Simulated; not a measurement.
# SiN (quartet): correlated methods under varied settings at distance Si1–N2 = 1.889 Å

What do other methods and options give for SiN (quartet) at this geometry, and how long do they take?

Program: an electronic-structure code, Gaussian basis. Level of theory: the settings change from run to run. These are calculated values, not measurements.

23 further runs of the same task are left out: 1 for a known fault of the program, 19 that didn't finish, 3 set aside as unsound or not needed.

**1. What is computed**

The geometry derives from a PBE0/def2-TZVP stationary point (not a proven minimum). One bond is set to the value named and the two fragments are kept rigid.

2 atoms, charge 0, spin multiplicity 4.

Atoms are counted from 1 here; the program's logs count them from 0.

Bond lengths: Si1–N2 1.889 Å.

Coordinates:

```xyz
2
NSi
Si    0.0000    0.0000    0.0000
N     0.0000    0.0000    1.8891
```

**2. MRCISD+Q(7,5)/STO-3G**

File in.yaml:

```yaml
crystal:
  periodic: [false, false, false]
  atoms:
    - {symbol: Si, position_ang: [0.000000, 0.000000, 0.000000]}
    - {symbol: N, position_ang: [0.000000, 0.000000, 1.889128]}
basis:
  gaussian: {orbitals: STO-3G}
magnetization: {spin_polarized: false, initial_magnetization: 3}
correlation: {method: fic_mrcisd_q, electrons: outside_noble_gas, active_space: {window: {electrons: 7, orbitals: 5}, states: [{multiplicity: 4, weights: [0.5, 0.5]}]}}
```

On the command line:

```sh
dft run in.yaml --threads 1 --pin off --events-out ev --progress --plain --max-ram 2393MiB
```

The program printed (excerpt; [...] marks lines left out):

```text
Functional definition: HF
  name "HF"
  cite "Fock, Z. Phys. 61, 126 (1930) doi:10.1007/BF01340294"
  parent pbe
[...]
222 factors; integrals over basis functions are off by at most 2.5e-8 eV
[...]
mean field -9230.14971871 eV, -339.2017457422 hartree, gradient 4.6e-6 eV, S^2 3.750000; 9 other end points of the search recorded, 0 dependent functions left out
reference -9230.14971871 eV, -339.2017457422 hartree; 12, 9 occupied and 2, 5 virtual orbitals, 222 factors
state -9230.05204807 eV, -339.1981564126 hartree
state -9228.46357861 eV, -339.1397812368 hartree
contracted CI cycle   1: correlation 0.00000000 eV, 0.0000000000 hartree, residual 6.25e0 eV
contracted CI cycle   2: correlation -1.15992594 eV, -0.0426264921 hartree, residual 2.06e0 eV
contracted CI cycle   3: correlation -1.32204394 eV, -0.0485842188 hartree, residual 6.46e-1 eV
contracted CI cycle   4: correlation -1.33995330 eV, -0.0492423755 hartree, residual 1.95e-1 eV
contracted CI cycle   5: correlation -1.34136662 eV, -0.0492943139 hartree, residual 7.92e-2 eV
contracted CI cycle   6: correlation -1.34155246 eV, -0.0493011434 hartree, residual 2.90e-2 eV
contracted CI cycle   7: correlation -1.34158256 eV, -0.0493022497 hartree, residual 1.21e-2 eV
contracted CI cycle   8: correlation -1.34158731 eV, -0.0493024243 hartree, residual 3.19e-3 eV
contracted CI cycle   9: correlation -1.34158768 eV, -0.0493024379 hartree, residual 1.03e-3 eV
[...]
contracted CI cycle   8: correlation -1.41710006 eV, -0.0520774665 hartree, residual 1.19e-1 eV
contracted CI cycle   9: correlation -1.41757253 eV, -0.0520948296 hartree, residual 4.36e-2 eV
contracted CI cycle  10: correlation -1.41764152 eV, -0.0520973651 hartree, residual 1.60e-2 eV
contracted CI cycle  11: correlation -1.41765249 eV, -0.0520977681 hartree, residual 6.57e-3 eV
contracted CI cycle  12: correlation -1.41765442 eV, -0.0520978391 hartree, residual 3.28e-3 eV
contracted CI cycle  13: correlation -1.41765506 eV, -0.0520978624 hartree, residual 1.93e-3 eV
contracted CI cycle  14: correlation -1.41765524 eV, -0.0520978690 hartree, residual 6.93e-4 eV
contracted CI cycle  15: correlation -1.41765525 eV, -0.0520978696 hartree, residual 1.99e-4 eV
contracted CI cycle  16: correlation -1.41765525 eV, -0.0520978697 hartree, residual 1.45e-4 eV
contracted CI cycle  17: correlation -1.41765526 eV, -0.0520978697 hartree, residual 1.35e-4 eV
contracted CI cycle  18: correlation -1.41765526 eV, -0.0520978698 hartree, residual 7.96e-5 eV
contracted CI cycle  19: correlation -1.41765526 eV, -0.0520978698 hartree, residual 4.46e-5 eV
state -9228.32391842 eV, -339.1346488193 hartree; corrected -9229.93460014 eV, -339.1938402809 hartree
state -9230.05204807 eV, -339.1981564126 hartree; corrected -9231.47173128 eV, -339.2503288082 hartree
state -9228.46357861 eV, -339.1397812368 hartree; corrected -9231.05636372 eV, -339.2350643321 hartree
the orbitals are reached from a further start. From the first start the search ends at -9229.23484156 eV, -339.1681246271 hartree
WARN: 1 active orbitals are nearly empty or full. The corrections depend on them more than the energy does, and are more stable in an active space without them
Total energy: -9231.26404750 eV, -339.2426965702 hartree
```

It took 0.93 s on 1 thread of Arm Neoverse V1, shared host.

From the report: 2 determinants; active occupations (of the averaged states) 2.00, 1.50, 1.50, 1.00, 1.00. The report marks this result as in doubt.

**3. CCSD on UHF/6-31G**

File in.yaml:

```yaml
crystal:
  periodic: [false, false, false]
  atoms:
    - {symbol: Si, position_ang: [0.000000, 0.000000, 0.000000]}
    - {symbol: N, position_ang: [0.000000, 0.000000, 1.889128]}
basis:
  gaussian: {orbitals: 6-31G, fitting: {mean_field: def2-universal-jkfit}}
magnetization: {spin_polarized: true, initial_magnetization: 3}
correlation: {method: ccsd, electrons: all}
accuracy: high
```

Same command.

The program printed (excerpt; [...] marks lines left out):

```text
Functional definition: HF
  name "HF"
  cite "Fock, Z. Phys. 61, 126 (1930) doi:10.1007/BF01340294"
  parent pbe
[...]
205 factors; integrals over basis functions are off by at most 1.7e-3 eV
[...]
mean field -9338.66467554 eV, -343.1895968519 hartree, gradient 4.6e-8 eV, S^2 3.781443; 17 other end points of the search recorded, 0 dependent functions left out
determinant -9338.66467554 eV, -343.1895968519 hartree, with singles and doubles -9341.48865049 eV, -343.2933760172 hartree
determinant -9338.02197138 eV, -343.1659779097 hartree, with singles and doubles -9341.32640172 eV, -343.2874134847 hartree
determinant -9337.47309083 eV, -343.1458069215 hartree, with singles and doubles -9340.72299400 eV, -343.2652386602 hartree
determinant -9335.57732460 eV, -343.0761387973 hartree, with singles and doubles -9338.69761526 eV, -343.1908073642 hartree
determinant -9338.66467554 eV, -343.1895968519 hartree, with singles and doubles -9341.49045668 eV, -343.2934423934 hartree
determinant -9338.02197138 eV, -343.1659779097 hartree, with singles and doubles -9341.40956264 eV, -343.2904695921 hartree
reference -9338.66467554 eV, -343.1895968519 hartree; 12, 9 occupied and 10, 13 virtual orbitals, 205 factors
second order -2.24590834 eV of doubles, -0.00000000 eV of singles
cycle   1  -2.82577697 eV  change    4.2e-6 eV  update   3.4e-6
[...]
cycle  12  -2.82577521 eV  change   8.9e-10 eV  update   2.3e-9
Total energy: -9341.49045075 eV, -343.2934421756 hartree
```

It took 2.6 s on 1 thread of Arm Neoverse V1, shared host.

From the report: ⟨S²⟩ of the determinant 3.781 (pure quartet: 3.75); correlation -2.8258 eV; T1 0.014; largest double amplitude 0.06.

**4. CCSD on ROHF/6-31G**

File in.yaml:

```yaml
crystal:
  periodic: [false, false, false]
  atoms:
    - {symbol: Si, position_ang: [0.000000, 0.000000, 0.000000]}
    - {symbol: N, position_ang: [0.000000, 0.000000, 1.889128]}
basis:
  gaussian: {orbitals: 6-31G, point_charges: [{charge: 0.50, position_ang: [4.067, 0.462, -0.490]}]}
magnetization: {spin_polarized: false, initial_magnetization: 3}
correlation: {method: ccsd, electrons: all}
accuracy: high
output: {forces: true}
```

Same command.

The program printed (excerpt; [...] marks lines left out):

```text
Functional definition: HF
  name "HF"
  cite "Fock, Z. Phys. 61, 126 (1930) doi:10.1007/BF01340294"
  parent pbe
[...]
465 factors; integrals over basis functions are off by at most 2.6e-9 eV
[...]
mean field -9338.57361586 eV, -343.1862504704 hartree, gradient 3.1e-8 eV, S^2 3.750000; 18 other end points of the search recorded, 0 dependent functions left out
[...]
determinant -9338.57361586 eV, -343.1862504704 hartree, with singles and doubles -9341.52652933 eV, -343.2947680386 hartree
determinant -9338.42786596 eV, -343.1808942604 hartree, with singles and doubles -9341.38936286 eV, -343.2897272639 hartree
determinant -9337.73313941 eV, -343.1553635305 hartree, with singles and doubles -9341.33133195 eV, -343.2875946674 hartree
determinant -9337.63673629 eV, -343.1518207810 hartree, with singles and doubles -9341.25882788 eV, -343.2849301919 hartree
[...]
determinant -9338.42786596 eV, -343.1808942604 hartree, with singles and doubles -9341.45799361 eV, -343.2922493974 hartree
determinant -9337.73313941 eV, -343.1553635305 hartree, with singles and doubles -9341.38835684 eV, -343.2896902934 hartree
determinant -9337.63673629 eV, -343.1518207810 hartree, with singles and doubles -9341.37869129 eV, -343.2893350911 hartree
reference -9338.57361586 eV, -343.1862504704 hartree; 12, 9 occupied and 10, 13 virtual orbitals, 465 factors
second order -2.30232178 eV of doubles, -0.05141198 eV of singles
cycle   1  -2.95488546 eV  change   -1.5e-6 eV  update   3.9e-6
[...]
cycle  22  -2.95488514 eV  change   6.6e-10 eV  update   2.4e-9
[...]
Total energy: -9341.52850100 eV, -343.2948404965 hartree
Atom 0 at     0.000000     0.000000     0.000000 Å, force     0.053250     0.006049    -2.181050 eV/Å
Atom 1 at     0.000000     0.000000     1.889128 Å, force    -0.004797    -0.000545     2.177441 eV/Å
Dipole moment:    -0.154240    -0.017521    -0.262468 e Å
```

It took 5.5 s on 1 thread of Arm Neoverse V1, shared host.

From the report: correlation -2.9549 eV; T1 0.017; largest double amplitude 0.06.

**5. BCCD on UHF/cc-pVDZ**

File in.yaml:

```yaml
crystal:
  periodic: [false, false, false]
  atoms:
    - {symbol: Si, position_ang: [0.000000, 0.000000, 0.000000]}
    - {symbol: N, position_ang: [0.000000, 0.000000, 1.889128]}
basis:
  gaussian: {orbitals: cc-pVDZ}
magnetization: {spin_polarized: true, initial_magnetization: 3}
correlation: {method: bccd, electrons: all}
accuracy: high
output: {forces: true}
```

Same command.

The program printed (excerpt; [...] marks lines left out):

```text
Functional definition: HF
  name "HF"
  cite "Fock, Z. Phys. 61, 126 (1930) doi:10.1007/BF01340294"
  parent pbe
[...]
610 factors; integrals over basis functions are off by at most 3.3e-9 eV
[...]
mean field -9340.16250836 eV, -343.2446411926 hartree, gradient 1.4e-8 eV, S^2 3.798400; 17 other end points of the search recorded, 0 dependent functions left out
determinant -9340.16250836 eV, -343.2446411926 hartree, with singles and doubles -9345.34614036 eV, -343.4351361552 hartree
determinant -9339.38070590 eV, -343.2159104823 hartree, with singles and doubles -9344.94110561 eV, -343.4202514027 hartree
determinant -9338.80865010 eV, -343.1948878194 hartree, with singles and doubles -9344.41334331 eV, -343.4008564958 hartree
determinant -9336.94873653 eV, -343.1265372564 hartree, with singles and doubles -9342.02867278 eV, -343.3132214701 hartree
determinant -9340.16250836 eV, -343.2446411926 hartree, with singles and doubles -9345.34695696 eV, -343.4351661648 hartree
determinant -9339.38070590 eV, -343.2159104823 hartree, with singles and doubles -9344.97139631 eV, -343.4213645654 hartree
reference -9340.16250836 eV, -343.2446411926 hartree; 12, 9 occupied and 20, 23 virtual orbitals, 610 factors
second order -4.23944833 eV of doubles, -0.00000000 eV of singles
cycle   1  -5.17542862 eV  change    9.0e-3 eV  update   7.1e-3
[...]
cycle  21  -5.17222260 eV  change    1.3e-9 eV  update   1.6e-9
[...]
Total energy: -9345.33473096 eV, -343.4347168673 hartree
Atom 0 at     0.000000     0.000000     0.000000 Å, force     0.000000    -0.000000    -0.679659 eV/Å
Atom 1 at     0.000000     0.000000     1.889128 Å, force    -0.000000     0.000000     0.679659 eV/Å
Dipole moment:     0.000000     0.000000    -0.214642 e Å
```

It took 15 s on 1 thread of Arm Neoverse V1, shared host.

From the report: ⟨S²⟩ of the determinant 3.798 (pure quartet: 3.75); correlation -5.1722 eV; largest double amplitude 0.06.

**6. CCSD/def2-SVP**

File in.yaml:

```yaml
crystal:
  periodic: [false, false, false]
  atoms:
    - {symbol: Si, position_ang: [0.000000, 0.000000, 0.000000]}
    - {symbol: N, position_ang: [0.000000, 0.000000, 1.889128]}
basis:
  gaussian: {orbitals: def2-SVP}
magnetization: {spin_polarized: false, initial_magnetization: 3}
hamiltonian: {xc: {name: r2SCAN}}
correlation: {method: ccsd, electrons: valence, diis_vectors: 1}
```

Launched as before.

The program printed (excerpt; [...] marks lines left out):

```text
Functional definition: r2SCAN
  name "r2SCAN"
  cite "Furness, Kaplan, Ning, Perdew & Sun, J. Phys. Chem. Lett. 11, 8208 (2020) doi:10.1021/acs.jpclett.0c02405"
  cite "Furness, Kaplan, Ning, Perdew & Sun, J. Phys. Chem. Lett. 11, 9248 (2020) doi:10.1021/acs.jpclett.0c03077"
  parent r2scan
[...]
306 factors; integrals over basis functions are off by at most 9.2e-4 eV
[...]
mean field -9355.83533410 eV, -343.8206069154 hartree, gradient 2.5e-6 eV, S^2 3.750000; 13 other end points of the search recorded, 0 dependent functions left out
[...]
6 core orbitals not correlated: weight in the atoms' cores, before any rotation towards them, 1.000 or more for the frozen orbitals, at most 0.000 for the correlated occupied ones
reference -9335.60737167 eV, -343.0772430071 hartree; 6, 3 occupied and 20, 23 virtual orbitals, 306 factors
second order -4.36369414 eV of doubles, -0.31493964 eV of singles
cycle   1  -5.13360574 eV  change   -4.5e-1 eV  update   6.8e-2
[...]
cycle  19  -5.39167485 eV  change    3.0e-6 eV  update   6.0e-6
Total energy: -9340.99904652 eV, -343.2753834032 hartree
```

Wall time 11 s (1 thread of Arm Neoverse V1, shared host).

From the report: correlation -5.3917 eV; T1 0.025; largest double amplitude 0.07. The orbitals are Kohn-Sham ones, so correlation energy and T1 don't compare with those on Hartree-Fock orbitals.

**7. BCCD/def2-mTZVP**

File in.yaml:

```yaml
crystal:
  periodic: [false, false, false]
  atoms:
    - {symbol: Si, position_ang: [0.000000, 0.000000, 0.000000]}
    - {symbol: N, position_ang: [0.000000, 0.000000, 1.889128]}
basis:
  gaussian: {orbitals: def2-mTZVP}
magnetization: {spin_polarized: true, initial_magnetization: 3}
hamiltonian: {xc: {name: PBE}}
correlation: {method: bccd, electrons: all}
output: {forces: true}
```

Same command.

The program printed (excerpt; [...] marks lines left out):

```text
Functional definition: PBE
  name "PBE"
  cite "Perdew, Burke & Ernzerhof, Phys. Rev. Lett. 77, 3865 (1996) doi:10.1103/PhysRevLett.77.3865"
  parent pbe
[...]
334 factors; integrals over basis functions are off by at most 1.4e-3 eV
[...]
mean field -9356.16855165 eV, -343.8328524341 hartree, gradient 2.2e-6 eV, S^2 3.758939; 13 other end points of the search recorded, 0 dependent functions left out
reference -9339.99992032 eV, -343.2386661926 hartree; 12, 9 occupied and 29, 32 virtual orbitals, 334 factors
second order -6.05130548 eV of doubles, -0.44876960 eV of singles
cycle   1  -6.79994092 eV  change   -3.1e-1 eV  update   6.7e-2
[...]
cycle  18  -7.05393254 eV  change   -3.8e-8 eV  update   3.9e-8
[...]
Total energy: -9347.05385286 eV, -343.4978934321 hartree
Atom 0 at     0.000000     0.000000     0.000000 Å, force    -0.000000     0.000000    -0.092444 eV/Å
Atom 1 at     0.000000     0.000000     1.889128 Å, force     0.000000    -0.000000     0.092444 eV/Å
Dipole moment:     0.000000    -0.000000    -0.298596 e Å
```

It took 14 s on 1 thread of Arm Neoverse V1, shared host.

From the report: ⟨S²⟩ of the determinant 3.759 (pure quartet: 3.75); correlation -7.0539 eV; largest double amplitude 0.05.

**8. The runs in one table**

 † marks a result that the program doubts.

```tsv
level	correlated	functions	energy (eV)	time
MRCISD+Q(7,5)/STO-3G (mean of several states) †	outside noble gas	14	-9231.2640	0.93 s
CCSD on UHF/6-31G	all	22	-9341.4905	2.6 s
CCSD on ROHF/6-31G (beside a point charge)	all	22	-9341.5285	5.5 s
BCCD on UHF/cc-pVDZ	all	32	-9345.3347	15 s
CCSD/def2-SVP (on r2SCAN orbitals)	valence	32	-9340.9990	11 s
BCCD/def2-mTZVP (on PBE orbitals)	all	41	-9347.0539	14 s
```

**9. Outcome**

| quantity | value |
| --- | --- |
| runs | 6 |
| quickest | MRCISD+Q(7,5)/STO-3G (mean of several states) †, 0.93 s |
| slowest | BCCD on UHF/cc-pVDZ, 15 s |

Total energies in different bases, with other cores or another treatment of relativity can't be set against each other. BCCD on UHF/cc-pVDZ took 16 times as long as MRCISD+Q(7,5)/STO-3G (mean of several states) †; the jobs differ in more than the method.
